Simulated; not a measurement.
Wurtzite ZnO: PBE at its full settings (plane-wave cutoff 520 eV, 12×12×8 k mesh (along the axes of the cell as run), Fermi–Dirac smearing 0.01 eV, scalar-relativistic PAW data made under PBE) and at cheaper ones, in a cell of 4 atoms with Γ-centred meshes.

```tsv
level and setting	lattice constant a (Å)	lattice parameter c (Å)	bulk modulus B0 (GPa)
PBE	3.279	5.293	129
PBE (Γ point alone)	2.163	14.934	10.3
PBE (2×2×2 k mesh)	3.338	5.154	122
PBE (4×4×4 k mesh)	3.281	5.287	129
PBE (6×6×6 k mesh)	3.279	5.292	129
PBE (Fermi-Dirac smearing of 0.3 eV)	3.279	5.296	129
```

With the Γ point alone, the relaxation ran away to a false structure, squeezed in the plane and stretched along c until wurtzite's Zn–O bonds were lost. That row, its bulk modulus included, is an artefact of the k mesh and doesn't describe wurtzite ZnO.

Largest shifts from the full settings: lattice constant a -34 % (PBE (Γ point alone)), against a difference of +0.95 % of the full result from the reference 3.248 Å (measured, 4 K, not corrected to a static lattice; as tabulated in arXiv:1206.3780); lattice parameter c +182 % (PBE (Γ point alone)), against a difference of +1.71 % of the full result from the reference 5.204 Å (measured, 4 K, no zero-point or thermal correction; as tabulated in arXiv:1206.3780); bulk modulus -92 % (PBE (Γ point alone)), against a difference of -9.8 % of the full result from the reference 143 GPa (measured, temperature not stated, no zero-point or thermal correction; as tabulated in Toher et al. (2017), arXiv:1611.05714).

The program's density-functional and Hartree–Fock values are scalar-relativistic unless marked +SOC, with PAW data made under PBE.

Run with cheap settings on purpose, which may leave them unconverged: PBE (2×2×2 k mesh), PBE (4×4×4 k mesh), PBE (6×6×6 k mesh), PBE (Fermi-Dirac smearing of 0.3 eV), PBE (Γ point alone).

The program is a code for electronic structure.
